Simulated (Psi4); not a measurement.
# HF/aug-cc-pVDZ run of C3H4 (cyclopropene)

Aim: the vertical electron affinity of C3H4 (cyclopropene) at HF/aug-cc-pVDZ, from 2 runs. 

The calculation is run with Psi4 1.11.

3 further runs of the same task are left out: 3 set aside as unsound or not needed. Runs told in other sessions of the task aren't counted.

**Experimental background.**

NIST CCCBDB quotes, for the gas: dipole moment 0.45 D.

The results are compared with them further down.

### 1 Starting point

C3H4 has 7 atoms, charge 0, and is taken as a singlet. SMILES: `C1=CC1`. Geometry: relaxed at PBE0-D4/def2-TZVP.

Bond lengths: C1–C2 1.287 Å, C1–C3 1.498 Å, C2–C3 1.498 Å, C1–H4 1.076 Å, C2–H5 1.076 Å, C3–H6 1.091 Å, C3–H7 1.091 Å. Some angles: C1–C2–C3 64.6°, C2–C1–C3 64.6°, C1–C3–C2 50.9°, C1–C2–H5 149.8°, C3–C2–H5 145.6°, C2–C1–H4 149.8°, C3–C1–H4 145.6°, C1–C3–H6 119.6°, C1–C3–H7 119.6°, C2–C3–H6 119.6°.

### 2 Energy and forces at HF/aug-cc-pVDZ

The input, job.json:

```json
{
 "schema_name": "qcschema_input",
 "schema_version": 1,
 "molecule": {
  "schema_name": "qcschema_molecule",
  "schema_version": 2,
  "symbols": ["C", "C", "C", "H", "H", "H", "H"],
  "geometry": [-1.42124412, -0.46965363, -0.71180314, 0.40623443, 1.05529866, -1.21180577, 0.64458558, -0.371917, 1.22159456, -3.20325586, -1.30678341, -1.22280398, 1.26736372, 2.42376273, -2.4460048, 0.32208492, 0.6009707, 3.00946444, 1.98423133, -1.93167804, 1.3613398],
  "molecular_charge": 0,
  "molecular_multiplicity": 1,
  "fix_symmetry": "c1"
 },
 "driver": "gradient",
 "model": {
  "method": "scf",
  "basis": "aug-cc-pVDZ"
 },
 "keywords": {
  "puream": true,
  "e_convergence": 1e-09,
  "d_convergence": 1e-08,
  "scf_type": "pk"
 }
}
```

Launch:

```console
$ psi4 --qcschema job.json -n 1 --memory 2200MB
```

stdout:

```text
[...]
  Running in c1 symmetry.
[...]
  Nuclear repulsion =   64.112493733963035
[...]
  Multiplicity = 1
[...]
  Nalpha       = 11
  Nbeta        = 11
[...]
    Number of basis functions: 105
[...]
   @RHF iter   1:  -115.74702397565819   -4.82385e-01   3.65309e-03 ADIIS/DIIS
[...]
   @RHF iter  10:  -115.83650228661736   -1.08855e-11   3.92614e-09 DIIS
[...]
    Orbital Energies [Eh]
    ---------------------
    Doubly Occupied:
       1A    -11.250657     2A    -11.248421     3A    -11.244587
       4A     -1.165554     5A     -0.824390     6A     -0.767241
       7A     -0.681602     8A     -0.596484     9A     -0.493630
      10A     -0.422154    11A     -0.357399
[...]
  @RHF Final Energy:  -115.83650228661736
   => Energetics <=
    Nuclear Repulsion Energy =             64.1124937339630350
    One-Electron Energy =                -281.7937544055665171
    Two-Electron Energy =                 101.8447583849861076
    Total Energy =                       -115.8365022866173604
[...]
 Multipole Moments:
 ------------------------------------------------------------------------------------
     Multipole            Electronic (a.u.)      Nuclear  (a.u.)        Total (a.u.)
 ------------------------------------------------------------------------------------
 L = 1.  Multiply by 2.5417464519 to convert [e a0] to [Debye]
 Dipole X            :         -0.4729304            0.3856001           -0.0873303
 Dipole Y            :          0.2728743           -0.2224843            0.0503900
 Dipole Z            :         -0.8962672            0.7307669           -0.1655004
 Magnitude           :                                                    0.1937940
[...]
  -Total Gradient:
     Atom            X                  Y                   Z
    ------   -----------------  -----------------  -----------------
       1       -0.000975154352    -0.003018634941     0.003643681695
       2        0.004092338787     0.001218808534     0.002264418798
       3       -0.002309694551     0.001334194470    -0.004372298023
       4       -0.002107121449    -0.001014947051    -0.000566894609
       5        0.001052594980     0.001623887347    -0.001432010555
       6       -0.000708292328     0.001203744064     0.001058001202
       7        0.000955328914    -0.001347052423    -0.000594898508
[...]
```

The result, in JSON:

```text
{
 "driver": "gradient",
 "model": {
  "method": "scf",
  "basis": "aug-cc-pVDZ"
 },
 "success": true,
 "return_result": [-0.0009751543524009199, -0.0030186349412277824, 0.0036436816949902556, 0.004092338787343497, 0.0012188085340533172, 0.0022644187981132047, -0.002309694550784308, 0.0013341944698262165, -0.00437229802250344, -0.002107121449387128, -0.001014947050530568, -0.0005668946093919658, 0.0010525949802031864, 0.001623887347447145, -0.0014320105550372775, -0.0007082923280971459, 0.0012037440638808794, 0.0010580012020327545, 0.0009553289138741483, -0.0013470524231992131, -0.0005948985082133533],
 "properties": {
  "calcinfo_nbasis": 105,
  "calcinfo_nmo": 105,
  "calcinfo_nalpha": 11,
  "calcinfo_nbeta": 11,
  "calcinfo_natom": 7,
  "nuclear_repulsion_energy": 64.11249373396303,
  "return_energy": -115.83650228661736,
  "return_gradient": [-0.0009751543524009199, -0.0030186349412277824, 0.0036436816949902556, 0.004092338787343497, 0.0012188085340533172, 0.0022644187981132047, -0.002309694550784308, 0.0013341944698262165, -0.00437229802250344, -0.002107121449387128, -0.001014947050530568, -0.0005668946093919658, 0.0010525949802031864, 0.001623887347447145, -0.0014320105550372775, -0.0007082923280971459, 0.0012037440638808794, 0.0010580012020327545, 0.0009553289138741483, -0.0013470524231992131, -0.0005948985082133533],
  "scf_one_electron_energy": -281.7937544055665,
  "scf_two_electron_energy": 101.84475838498611,
  "scf_dipole_moment": [-0.08733030624415772, 0.05038997544804036, -0.16550037266335949],
  "scf_total_energy": -115.83650228661736,
  "scf_total_gradient": [-0.0009751543524009199, -0.0030186349412277824, 0.0036436816949902556, 0.004092338787343497, 0.0012188085340533172, 0.0022644187981132047, -0.002309694550784308, 0.0013341944698262165, -0.00437229802250344, -0.002107121449387128, -0.001014947050530568, -0.0005668946093919658, 0.0010525949802031864, 0.001623887347447145, -0.0014320105550372775, -0.0007082923280971459, 0.0012037440638808794, 0.0010580012020327545, 0.0009553289138741483, -0.0013470524231992131, -0.0005948985082133533],
  "scf_iterations": 10
 }
}
```

It took 6.3 s on 1 thread of Intel Xeon 6975P-C (Granite Rapids), shared host; peak memory 0.43 GiB.

### 3 The doublet anion at the same level

The input, input.in:

```
memory 2.2 GB

molecule {
  -1 2
  C
  C 1 r2
  C 2 r3 1 a3
  H 1 r4 2 a4 3 d4
  H 2 r5 1 a5 4 d5
  H 3 r6 2 a6 5 d6
  H 3 r7 6 a7 2 d7

  r2 = 1.287017
  r3 = 1.49816
  a3 = 64.56227
  r4 = 1.076388
  a4 = 149.84639
  d4 = 179.99948
  r5 = 1.076389
  a5 = 149.8456
  d5 = -0.0005
  r6 = 1.090541
  a6 = 119.63783
  d6 = 74.29434
  r7 = 1.090546
  a7 = 113.59079
  d7 = 150.38344
  symmetry c1
}

set reference uhf
set puream true
set e_convergence 1e-09
set d_convergence 1e-08
set scf_type pk
set maxiter 100

result, w = gradient("hf/aug-cc-pVDZ", return_wfn=True)
oeprop(w, "MULLIKEN_CHARGES", "DIPOLE", "QUADRUPOLE")
print_variables()
```

Launch:

```console
$ psi4 input.in input.out -n 1
```

input.out:

```text
[...]
  Running in c1 symmetry.
[...]
  Nuclear repulsion =   64.112494693550445
[...]
  Multiplicity = 2
[...]
  Nalpha       = 12
  Nbeta        = 11
[...]
    Number of basis functions: 105
[...]
   @UHF iter   1:  -115.48948869319442   -2.24850e-01   5.86356e-03 DIIS/ADIIS
[...]
   @UHF iter  15:  -115.79262768750957   -1.97673e-11   6.96839e-09 DIIS
[...]
   @S^2 Observed:                7.500445578E-01
[...]
    Orbital Energies [Eh]
    ---------------------
    Alpha Occupied:
       1A    -11.136527     2A    -11.135586     3A    -11.133848
       4A     -1.053659     5A     -0.714834     6A     -0.651939
       7A     -0.567290     8A     -0.488469     9A     -0.381241
      10A     -0.310452    11A     -0.245759    12A      0.043425
    Alpha Virtual:
      13A      0.112295    14A      0.130944    15A      0.138204
      16A      0.197447    17A      0.201116    18A      0.204989
      19A      0.226908    20A      0.235171    21A      0.255108
      22A      0.265000    23A      0.265878    24A      0.281064
      25A      0.281500    26A      0.319167    27A      0.338013
[...]
  @UHF Final Energy:  -115.79262768750957
   => Energetics <=
    Nuclear Repulsion Energy =             64.1124946935504454
    One-Electron Energy =                -284.2179585052359130
    Two-Electron Energy =                 104.3128361241759023
    Total Energy =                       -115.7926276875095652
  UHF NO Occupations:
  HONO-2 :   10  A 1.9999933
  HONO-1 :   11  A 1.9999872
  HONO-0 :   12  A 1.0000000
  LUNO+0 :   13  A 0.0000128
  LUNO+1 :   14  A 0.0000067
[...]
  -Total Gradient:
     Atom            X                  Y                   Z
    ------   -----------------  -----------------  -----------------
       1        0.000005268134    -0.005644719324    -0.004331738038
       2       -0.000004565035    -0.005647307929     0.004330858616
       3       -0.000003525322     0.003373153671    -0.000000239249
       4        0.000000496818     0.003322729878    -0.000489473248
       5       -0.000000691404     0.003324297835     0.000489993939
       6       -0.001076170284     0.000636582215     0.000004871331
       7        0.001079187093     0.000635263652    -0.000004273358
[...]
 Multipole Moments:
 ------------------------------------------------------------------------------------
     Multipole            Electronic (a.u.)      Nuclear  (a.u.)        Total (a.u.)
 ------------------------------------------------------------------------------------
 L = 1.  Multiply by 2.5417464519 to convert [e a0] to [Debye]
 Dipole X            :          0.0000058            0.0000029            0.0000087
 Dipole Y            :         -2.0751138           -0.8556909           -2.9308047
 Dipole Z            :          0.0005005            0.0000048            0.0005053
 Magnitude           :                                                    2.9308047
 L = 2.  Multiply by 1.3450342976 to convert [e a0^2] to [Debye ang]
 Quadrupole XX       :        -35.6916180            5.9466767          -29.7449413
 Quadrupole XY       :          0.0001014           -0.0000506            0.0000508
[...]
  Mulliken Charges: (a.u.)
   Center  Symbol    Alpha    Beta     Spin     Total
       1     C     1.45324  2.88352 -1.43028  1.66324
       2     C     1.45311  2.88352 -1.43041  1.66337
       3     C     2.51169  2.71723 -0.20554  0.77108
       4     H     2.67237  0.63516  2.03721 -2.30753
       5     H     2.67197  0.63516  2.03681 -2.30713
       6     H     0.61881  0.62271 -0.00390 -0.24152
       7     H     0.61881  0.62270 -0.00390 -0.24151
   Total alpha = 12.00000, Total beta = 11.00000, Total charge = -1.00000
  Variable Map:
[...]
```

It took 6.9 s on 1 thread of Intel Xeon 6975P-C (Granite Rapids), shared host; peak memory 0.43 GiB.

### 4 What came out

At HF/aug-cc-pVDZ:

| quantity | value |
| --- | --- |
| singlet C3H4: total energy | -115.83650 Eh |
| singlet C3H4: dipole moment | 0.49 D |
| singlet C3H4: HOMO energy | -9.73 eV |
| singlet C3H4: LUMO energy | 1.05 eV |
| singlet C3H4: HOMO–LUMO gap | 10.78 eV |
| singlet C3H4: largest force on an atom | 0.263 eV/Å |
| doublet anion: total energy | -115.79263 Eh |
| doublet anion: HOMO energy (highest over α and β) | 1.18 eV |
| doublet anion: LUMO energy (lowest over α and β) | 3.06 eV |
| doublet anion: ⟨S²⟩ | 0.750 |
| doublet anion: largest force on an atom | 0.366 eV/Å |
| vertical electron affinity (to the doublet anion) | -1.194 eV |

What this shows: The anion lies 1.19 eV (28 kcal/mol) above the neutral: the electron isn't bound at this level, and such a value depends on the basis. Hartree–Fock misses the correlation that binds many anions. The largest force (singlet C3H4) is 0.26 eV/Å: the shape isn't a stationary point for this species at this level. At HF/aug-cc-pVDZ: Experiment gives 0.45 D for the dipole moment (NIST CCCBDB), so the computed value is 0.04 D (9 %) too high. Mulliken charges (doublet anion) run from -2.31 on H4 to +1.66 on C2; in a basis this large or diffuse they mean little. The HOMO (doublet anion) lies at positive energy, 1.18 eV: the electron is unbound at this level or held by a compact basis; values depend on the basis.
